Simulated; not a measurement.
# AlO2 (doublet): one geometry, many settings

What do other methods and options give for AlO2 (doublet) at this geometry, and how long do they take?

Method: the settings change from run to run; program: unnamed code, Gaussian basis.

41 further runs of the same task are left out: 16 for a known fault of the program, 14 that didn't finish, 11 set aside as unsound or not needed. Runs told in other sessions of the task aren't counted.

## 1. The system

The geometry is a PBE0/def2-TZVP stationary point (not a proven minimum) of the parent state, kept for this charge and spin.

3 atoms, charge 0, spin multiplicity 2.

Atoms are counted from 1 here; the program's logs count them from 0.

Bond lengths: Al1–O2 1.756 Å, Al1–O3 1.756 Å. Angles: O2–Al1–O3 110.8°.

## 2. CASCI(3,4)/6-31G

in.yaml

```yaml
crystal:
  periodic: [false, false, false]
  atoms:
    - {symbol: Al, position_ang: [0.000000, -0.540753, 0.000000]}
    - {symbol: O, position_ang: [0.000000, 0.455965, -1.445843]}
    - {symbol: O, position_ang: [0.000000, 0.455965, 1.445843]}
basis:
  gaussian: {orbitals: 6-31G}
magnetization: {spin_polarized: false, initial_magnetization: 1}
correlation: {active_space: {window: {electrons: 3, orbitals: 4}, fixed_orbitals: true}}
output: {forces: true}
```

Run with:

```bash
> dft run in.yaml --threads 1 --pin off --events-out ev --progress --plain --max-ram 2393MiB
```

Log:

```text
Functional definition: HF
  name "HF"
  cite "Fock, Z. Phys. 61, 126 (1930) doi:10.1007/BF01340294"
  parent pbe
  exchange = exact_x
  correlation = 0
288 factors; integrals over basis functions are off by at most 1.3e-4 eV
mean field evaluation 1: about -10645.3139 eV, gradient 4.2e1 eV
mean field evaluation 2: about -10645.3638 eV, gradient 4.2e1 eV
mean field evaluation 4: about -10650.1208 eV, gradient 2.0e0 eV
mean field evaluation 8: about -10650.2265 eV, gradient 8.5e-1 eV
mean field evaluation 16: about -10650.3881 eV, gradient 3.6e-1 eV
mean field evaluation 32: about -10651.8520 eV, gradient 6.9e-3 eV
mean field evaluation 64: about -10650.0538 eV, gradient 2.6e-3 eV
mean field evaluation 96: about -10648.5217 eV, gradient 2.4e-6 eV
mean field evaluation 128: about -10651.8524 eV, gradient 7.7e-2 eV
mean field evaluation 160: about -10651.8484 eV, gradient 6.2e-1 eV
mean field evaluation 192: about -10651.7266 eV, gradient 1.9e-6 eV
mean field evaluation 224: about -10649.2690 eV, gradient 9.0e0 eV
mean field evaluation 256: about -10650.3071 eV, gradient 6.9e-1 eV
mean field -10651.85197190 eV, -391.4483398829 hartree, gradient 6.1e-6 eV, S^2 0.750000; 16 other end points of the search recorded, 0 dependent functions left out
reference -10651.85197190 eV, -391.4483398829 hartree; 15, 14 occupied and 16, 17 virtual orbitals, 288 factors
state -10652.94812971 eV, -391.4886229391 hartree
the calculation of the forces begins
WARN: the results are in doubt because the forces break the atoms' symmetry
Total energy: -10652.94812971 eV, -391.4886229391 hartree
Atom 0 at     0.000000    -0.540753     0.000000 Å, force    -0.000000    -0.565933     0.732501 eV/Å
Atom 1 at     0.000000     0.455965    -1.445843 Å, force     0.000000     0.535448    -1.183439 eV/Å
Atom 2 at     0.000000     0.455965     1.445843 Å, force    -0.000000     0.030485     0.450938 eV/Å
Dipole moment:     0.000000    -0.520324    -0.239139 e Å
In doubt: the forces break the atoms' symmetry
```

Run time: 1.1 s. Hardware: 1 thread of Arm Neoverse V1, shared host.

From the report: 12 determinants; active occupations 1.75, 1.00, 0.25, 0.00. Mind the lines of doubt at the end of the log.

## 3. NEVPT2(7,5)/cc-pVDZ

in.yaml

```yaml
crystal:
  periodic: [false, false, false]
  atoms:
    - {symbol: Al, position_ang: [0.000000, -0.540753, 0.000000]}
    - {symbol: O, position_ang: [0.000000, 0.455965, -1.445843]}
    - {symbol: O, position_ang: [0.000000, 0.455965, 1.445843]}
basis:
  gaussian: {orbitals: cc-pVDZ}
magnetization: {spin_polarized: false, initial_magnetization: 1}
correlation: {method: sc_nevpt2, electrons: valence, active_space: {window: {electrons: 7, orbitals: 5}}}
scf: {lower_state_search: full}
```

Same command.

Log:

```text
Functional definition: HF
  name "HF"
  cite "Fock, Z. Phys. 61, 126 (1930) doi:10.1007/BF01340294"
  parent pbe
  exchange = exact_x
  correlation = 0
436 factors; integrals over basis functions are off by at most 3.2e-4 eV
mean field evaluation 1: about -10647.8748 eV, gradient 4.2e1 eV
mean field evaluation 2: about -10647.9076 eV, gradient 4.2e1 eV
mean field evaluation 4: about -10651.9014 eV, gradient 1.1e1 eV
mean field evaluation 8: about -10652.4042 eV, gradient 1.4e0 eV
mean field evaluation 16: about -10652.5785 eV, gradient 2.1e-1 eV
mean field evaluation 32: about -10653.9525 eV, gradient 2.1e-6 eV
mean field evaluation 64: about -10651.2771 eV, gradient 8.0e0 eV
mean field evaluation 96: about -10639.1531 eV, gradient 5.4e1 eV
mean field evaluation 128: about -10653.7778 eV, gradient 3.2e-1 eV
mean field evaluation 160: about -10652.2039 eV, gradient 2.2e0 eV
mean field evaluation 192: about -10652.5817 eV, gradient 5.1e-4 eV
mean field evaluation 224: about -10649.6870 eV, gradient 3.7e-1 eV
mean field evaluation 256: about -10653.8041 eV, gradient 5.7e-1 eV
mean field evaluation 288: about -10648.8325 eV, gradient 1.5e1 eV
mean field evaluation 320: about -10649.7647 eV, gradient 7.1e-2 eV
mean field evaluation 352: about -10653.7614 eV, gradient 2.9e-1 eV
mean field -10653.95245656 eV, -391.5255312701 hartree, gradient 2.5e-6 eV, S^2 0.750000; 19 other end points of the search recorded, 0 dependent functions left out
reference -10652.58172488 eV, -391.4751578101 hartree; 15, 14 occupied and 31, 32 virtual orbitals, 436 factors
state -10656.26395152 eV, -391.6104771433 hartree
state -10656.26395152 eV, -391.6104771433 hartree; corrected -10665.11434233 eV, -391.9357230063 hartree
Total energy: -10665.11434233 eV, -391.9357230063 hartree
```

Run time: 4.7 s. Hardware: 1 thread of Arm Neoverse V1, shared host.

From the report: 26 determinants; active occupations 1.99, 1.98, 1.50, 1.02, 0.52.

## 4. CISD/6-31G

in.yaml

```yaml
crystal:
  periodic: [false, false, false]
  atoms:
    - {symbol: Al, position_ang: [0.000000, -0.540753, 0.000000]}
    - {symbol: O, position_ang: [0.000000, 0.455965, -1.445843]}
    - {symbol: O, position_ang: [0.000000, 0.455965, 1.445843]}
basis:
  gaussian: {orbitals: 6-31G, fitting: {mean_field: def2-universal-jkfit}}
magnetization: {spin_polarized: false, initial_magnetization: 1}
correlation: {active_space: {ras: {orbitals: [7, 1, 16], electrons: 15, max_holes: 2, max_particles: 2}, fixed_orbitals: true}}
```

Same command.

Log:

```text
Functional definition: HF
  name "HF"
  cite "Fock, Z. Phys. 61, 126 (1930) doi:10.1007/BF01340294"
  parent pbe
  exchange = exact_x
  correlation = 0
282 factors; integrals over basis functions are off by at most 2.6e-3 eV
mean field evaluation 1: about -10645.4566 eV, gradient 4.1e1 eV
mean field evaluation 2: about -10646.1440 eV, gradient 4.3e1 eV
mean field evaluation 4: about -10650.1896 eV, gradient 1.3e0 eV
mean field evaluation 8: about -10650.3605 eV, gradient 4.9e-1 eV
mean field evaluation 16: about -10650.4009 eV, gradient 9.2e-3 eV
mean field evaluation 32: about -10644.4512 eV, gradient 1.1e1 eV
mean field evaluation 64: about -10651.8379 eV, gradient 4.7e-1 eV
mean field evaluation 96: about -10651.7356 eV, gradient 1.4e0 eV
mean field evaluation 128: about -10650.0524 eV, gradient 2.7e-2 eV
mean field -10651.85070078 eV, -391.4482931698 hartree, gradient 3.5e-6 eV, S^2 0.750000; 16 other end points of the search recorded, 0 dependent functions left out
reference -10651.85070078 eV, -391.4482931698 hartree; 15, 14 occupied and 16, 17 virtual orbitals, 282 factors
state -10659.04016576 eV, -391.7125011346 hartree
Total energy: -10659.04016576 eV, -391.7125011346 hartree
```

Run time: 3.4 s. Hardware: 1 thread of Arm Neoverse V1, shared host.

From the report: 17,142 determinants.

## 5. NEVPT2(5,5)/cc-pVDZ

in.yaml

```yaml
crystal:
  periodic: [false, false, false]
  atoms:
    - {symbol: Al, position_ang: [0.000000, -0.540753, 0.000000]}
    - {symbol: O, position_ang: [0.000000, 0.455965, -1.445843]}
    - {symbol: O, position_ang: [0.000000, 0.455965, 1.445843]}
basis:
  gaussian: {orbitals: cc-pVDZ}
magnetization: {spin_polarized: false, initial_magnetization: 1}
correlation: {method: sc_nevpt2, electrons: valence, active_space: {window: {electrons: 5, orbitals: 5}}}
accuracy: high
```

Same command.

Log:

```text
Functional definition: HF
  name "HF"
  cite "Fock, Z. Phys. 61, 126 (1930) doi:10.1007/BF01340294"
  parent pbe
  exchange = exact_x
  correlation = 0
902 factors; integrals over basis functions are off by at most 2.8e-9 eV
mean field evaluation 1: about -10647.8689 eV, gradient 4.2e1 eV
mean field evaluation 2: about -10647.9038 eV, gradient 4.2e1 eV
mean field evaluation 4: about -10651.9010 eV, gradient 1.1e1 eV
mean field evaluation 8: about -10652.4044 eV, gradient 1.4e0 eV
mean field evaluation 16: about -10652.5768 eV, gradient 2.5e-1 eV
mean field evaluation 32: about -10653.9527 eV, gradient 2.6e-8 eV
mean field evaluation 64: about -10652.5819 eV, gradient 7.7e-6 eV
mean field evaluation 96: about -10637.9726 eV, gradient 5.1e1 eV
mean field evaluation 128: about -10653.7779 eV, gradient 3.2e-1 eV
mean field evaluation 160: about -10653.9134 eV, gradient 2.7e0 eV
mean field evaluation 192: about -10652.5819 eV, gradient 9.6e-4 eV
mean field -10653.95265492 eV, -391.5255385597 hartree, gradient 2.9e-8 eV, S^2 0.750000; 13 other end points of the search recorded, 0 dependent functions left out
reference -10652.58193234 eV, -391.4751654341 hartree; 15, 14 occupied and 31, 32 virtual orbitals, 902 factors
state -10656.75712552 eV, -391.6286009533 hartree
state -10656.75712552 eV, -391.6286009533 hartree; corrected -10665.24204501 eV, -391.9404159933 hartree
Total energy: -10665.24204501 eV, -391.9404159933 hartree
```

Wall time 14 s (1 thread of Arm Neoverse V1, shared host).

From the report: 100 determinants; active occupations 1.98, 1.61, 1.00, 0.39, 0.02.

## 6. BCCD on UHF/cc-pVDZ

in.yaml

```yaml
crystal:
  periodic: [false, false, false]
  atoms:
    - {symbol: Al, position_ang: [0.000000, -0.540753, 0.000000]}
    - {symbol: O, position_ang: [0.000000, 0.455965, -1.445843]}
    - {symbol: O, position_ang: [0.000000, 0.455965, 1.445843]}
basis:
  gaussian: {orbitals: cc-pVDZ}
magnetization: {spin_polarized: true, initial_magnetization: 1}
correlation: {method: bccd, electrons: outside_noble_gas}
output: {forces: true}
```

Launched as before.

Log:

```text
Functional definition: HF
  name "HF"
  cite "Fock, Z. Phys. 61, 126 (1930) doi:10.1007/BF01340294"
  parent pbe
  exchange = exact_x
  correlation = 0
436 factors; integrals over basis functions are off by at most 3.2e-4 eV
mean field evaluation 1: about -10647.9756 eV, gradient 3.1e1 eV
mean field evaluation 2: about -10648.0095 eV, gradient 3.1e1 eV
mean field evaluation 4: about -10653.5223 eV, gradient 4.2e0 eV
mean field evaluation 8: about -10652.6872 eV, gradient 6.3e0 eV
mean field evaluation 16: about -10656.2437 eV, gradient 5.5e-3 eV
mean field evaluation 32: about -10656.0324 eV, gradient 6.1e-1 eV
mean field evaluation 64: about -10653.0986 eV, gradient 6.0e-2 eV
mean field evaluation 96: about -10654.1807 eV, gradient 7.4e0 eV
mean field evaluation 128: about -10654.8309 eV, gradient 1.3e1 eV
mean field evaluation 160: about -10655.1534 eV, gradient 7.5e0 eV
mean field evaluation 192: about -10647.7465 eV, gradient 1.9e1 eV
mean field evaluation 224: about -10648.8189 eV, gradient 1.0e0 eV
mean field evaluation 256: about -10655.5349 eV, gradient 6.7e-4 eV
mean field evaluation 288: about -10648.5120 eV, gradient 1.9e1 eV
mean field evaluation 320: about -10655.9469 eV, gradient 2.8e0 eV
mean field evaluation 352: about -10651.6180 eV, gradient 5.5e-4 eV
mean field evaluation 384: about -10650.1722 eV, gradient 1.8e-1 eV
mean field evaluation 416: about -10650.7684 eV, gradient 1.2e1 eV
mean field evaluation 448: about -10653.9566 eV, gradient 6.8e-3 eV
mean field evaluation 480: about -10649.5565 eV, gradient 4.7e0 eV
mean field evaluation 512: about -10648.6150 eV, gradient 1.7e-1 eV
mean field evaluation 544: about -10650.4618 eV, gradient 4.7e-1 eV
mean field evaluation 576: about -10649.6656 eV, gradient 1.1e1 eV
mean field evaluation 608: about -10648.3757 eV, gradient 1.3e-1 eV
mean field evaluation 640: about -10654.0055 eV, gradient 6.1e-1 eV
mean field evaluation 672: about -10650.8700 eV, gradient 2.2e0 eV
mean field evaluation 704: about -10655.6769 eV, gradient 1.7e0 eV
mean field evaluation 736: about -10648.4065 eV, gradient 5.6e0 eV
mean field evaluation 768: about -10651.3928 eV, gradient 8.6e-3 eV
mean field evaluation 800: about -10653.1451 eV, gradient 5.5e-4 eV
mean field evaluation 832: about -10651.6180 eV, gradient 2.3e-2 eV
mean field evaluation 864: about -10652.0519 eV, gradient 2.7e-1 eV
mean field evaluation 896: about -10648.3075 eV, gradient 1.2e0 eV
mean field evaluation 928: about -10656.2437 eV, gradient 2.0e-4 eV
mean field evaluation 960: about -10652.4626 eV, gradient 9.8e0 eV
mean field evaluation 992: about -10651.7807 eV, gradient 1.1e-3 eV
mean field evaluation 1024: about -10653.1451 eV, gradient 6.1e-4 eV
mean field -10656.24369721 eV, -391.6097328112 hartree, gradient 1.7e-6 eV, S^2 1.684537; 22 other end points of the search recorded, 0 dependent functions left out
determinant -10656.24369721 eV, -391.6097328112 hartree, with singles and doubles -10665.83864868 eV, -391.9623407738 hartree
determinant -10656.16873672 eV, -391.6069780640 hartree, with singles and doubles -10665.58753719 eV, -391.9531125967 hartree
determinant -10655.64025780 eV, -391.5875568219 hartree, with singles and doubles -10664.90490056 eV, -391.9280261636 hartree
determinant -10655.53489832 eV, -391.5836849324 hartree, with singles and doubles -10664.76882348 eV, -391.9230254229 hartree
determinant -10654.09433314 eV, -391.5307451384 hartree, with singles and doubles -10665.68318114 eV, -391.9566274472 hartree
determinant -10653.99066750 eV, -391.5269354963 hartree, with singles and doubles -10664.63925999 eV, -391.9182640525 hartree
determinant -10653.95655987 eV, -391.5256820640 hartree, with singles and doubles -10665.34790868 eV, -391.9443064115 hartree
determinant -10653.14508616 eV, -391.4958609553 hartree, with singles and doubles -10664.40470720 eV, -391.9096443963 hartree
determinant -10653.09877025 eV, -391.4941588769 hartree, with singles and doubles -10665.26447696 eV, -391.9412403524 hartree
determinant -10656.24369721 eV, -391.6097328112 hartree, with singles and doubles -10665.95822208 eV, -391.9667350152 hartree
determinant -10656.16873672 eV, -391.6069780640 hartree, with singles and doubles -10665.72092181 eV, -391.9580143911 hartree
determinant -10654.09433314 eV, -391.5307451384 hartree, with singles and doubles -10665.77960993 eV, -391.9601711399 hartree
determinant -10653.95655987 eV, -391.5256820640 hartree, with singles and doubles -10665.42077857 eV, -391.9469843305 hartree
7 core orbitals not correlated: weight in the atoms' cores, before any rotation towards them, 1.000 or more for the frozen orbitals, at most 0.000 for the correlated occupied ones
reference -10656.24369721 eV, -391.6097328112 hartree; 8, 7 occupied and 31, 32 virtual orbitals, 436 factors
second order -8.71597558 eV of doubles, -0.00000000 eV of singles
cycle   1  -9.58679352 eV  change    1.3e-1 eV  update   8.2e-2
cycle   2  -9.66685730 eV  change   -8.0e-2 eV  update   2.4e-2
cycle   3  -9.63116799 eV  change    3.6e-2 eV  update   1.6e-2
cycle   4  -9.60321040 eV  change    2.8e-2 eV  update   9.4e-3
cycle   5  -9.59452395 eV  change    8.7e-3 eV  update   6.0e-3
cycle   6  -9.59320709 eV  change    1.3e-3 eV  update   4.1e-3
cycle   7  -9.59165709 eV  change    1.5e-3 eV  update   2.9e-3
cycle   8  -9.59064100 eV  change    1.0e-3 eV  update   1.8e-3
cycle   9  -9.58976785 eV  change    8.7e-4 eV  update   9.4e-4
cycle  10  -9.59007935 eV  change   -3.1e-4 eV  update   5.4e-4
cycle  11  -9.59009222 eV  change   -1.3e-5 eV  update   3.3e-4
cycle  12  -9.58994999 eV  change    1.4e-4 eV  update   2.1e-4
cycle  13  -9.59008461 eV  change   -1.3e-4 eV  update   1.5e-4
cycle  14  -9.59008031 eV  change    4.3e-6 eV  update   1.2e-4
cycle  15  -9.59008995 eV  change   -9.6e-6 eV  update   9.7e-5
cycle  16  -9.59007130 eV  change    1.9e-5 eV  update   7.5e-5
cycle  17  -9.58997153 eV  change    1.0e-4 eV  update   5.0e-5
cycle  18  -9.58991494 eV  change    5.7e-5 eV  update   3.5e-5
cycle  19  -9.58986891 eV  change    4.6e-5 eV  update   2.5e-5
cycle  20  -9.58983333 eV  change    3.6e-5 eV  update   1.7e-5
cycle  21  -9.58982349 eV  change    9.8e-6 eV  update   1.0e-5
cycle  22  -9.58981530 eV  change    8.2e-6 eV  update   5.6e-6
cycle  23  -9.58981440 eV  change    9.0e-7 eV  update   3.5e-6
cycle  24  -9.58981365 eV  change    7.5e-7 eV  update   2.3e-6
cycle  25  -9.58981272 eV  change    9.2e-7 eV  update   1.4e-6
cycle  26  -9.58981258 eV  change    1.4e-7 eV  update   8.1e-7
cycle  27  -9.58981221 eV  change    3.7e-7 eV  update   4.4e-7
cycle  28  -9.58981249 eV  change   -2.8e-7 eV  update   3.0e-7
cycle  29  -9.58981250 eV  change   -8.2e-9 eV  update   1.8e-7
cycle  30  -9.58981239 eV  change    1.1e-7 eV  update   1.2e-7
WARN: the results are in doubt because among natural orbitals full CI differs from the method by -0.081 eV
the calculation of the forces begins
Total energy: -10665.83350961 eV, -391.9621519164 hartree
Atom 0 at     0.000000    -0.540753     0.000000 Å, force     0.000000     1.254904     0.000000 eV/Å
Atom 1 at     0.000000     0.455965    -1.445843 Å, force    -0.000000    -0.627452    -0.066886 eV/Å
Atom 2 at     0.000000     0.455965     1.445843 Å, force    -0.000000    -0.627452     0.066886 eV/Å
Dipole moment:    -0.000000    -0.670057    -0.000000 e Å
In doubt: among natural orbitals full CI differs from the method by -0.081 eV
```

It took 21 s on 1 thread of Arm Neoverse V1, shared host.

From the report: ⟨S²⟩ of the determinant 1.685 (pure doublet: 0.75); correlation -9.5898 eV; largest double amplitude 0.11. The program marks this result as in doubt; its last lines say why.

## 7. HF (UHF)/def2-SVP

in.yaml: that of step 6 with these lines changed.

```diff
@@ -7,5 +7,5 @@
 basis:
-  gaussian: {orbitals: cc-pVDZ}
+  gaussian: {orbitals: def2-SVP}
 magnetization: {spin_polarized: true, initial_magnetization: 1}
-correlation: {method: bccd, electrons: outside_noble_gas}
-output: {forces: true}
+hamiltonian: {xc: hf}
+output: {orbitals: {seedname: orbitals}}
```

Launched as before.

Log:

```text
Functional definition: HF
  name "HF"
  cite "Fock, Z. Phys. 61, 126 (1930) doi:10.1007/BF01340294"
  parent pbe
  exchange = exact_x
  correlation = 0
414 factors; integrals over basis functions are off by at most 4.1e-4 eV
mean field evaluation 1: about -10642.1642 eV, gradient 3.1e1 eV
mean field evaluation 2: about -10642.1823 eV, gradient 3.1e1 eV
mean field evaluation 4: about -10647.9746 eV, gradient 4.7e0 eV
mean field evaluation 8: about -10650.5215 eV, gradient 1.0e0 eV
mean field evaluation 16: about -10650.5650 eV, gradient 4.9e-5 eV
mean field evaluation 32: about -10650.4157 eV, gradient 6.5e-1 eV
mean field evaluation 64: about -10650.0890 eV, gradient 5.2e-1 eV
mean field evaluation 96: about -10650.0041 eV, gradient 2.0e0 eV
mean field evaluation 128: about -10648.8683 eV, gradient 1.8e0 eV
mean field evaluation 160: about -10649.8997 eV, gradient 5.9e-1 eV
mean field evaluation 192: about -10641.5365 eV, gradient 1.7e1 eV
mean field evaluation 224: about -10642.2034 eV, gradient 7.9e0 eV
mean field evaluation 256: about -10643.8523 eV, gradient 1.0e1 eV
mean field evaluation 288: about -10650.4898 eV, gradient 1.0e0 eV
mean field evaluation 320: about -10650.1979 eV, gradient 5.3e-2 eV
mean field -10650.56501180 eV, -391.4010449712 hartree, gradient 1.0e-5 eV, S^2 1.683373; 8 other end points of the search recorded, 0 dependent functions left out
reference -10650.56501180 eV, -391.4010449712 hartree; 15, 14 occupied and 31, 32 virtual orbitals, 414 factors
Total energy: -10650.56501180 eV, -391.4010449712 hartree
```

Wall time 1.9 s (1 thread of Arm Neoverse V1, shared host).

From the report: ⟨S²⟩ of the determinant 1.683 (pure doublet: 0.75). The determinant of HF (⟨S²⟩ 1.68) is far from a pure spin state, so its energy mixes those of several spin states; that is harmless only where they are near-degenerate.

(Continued in part 2 of 2.)
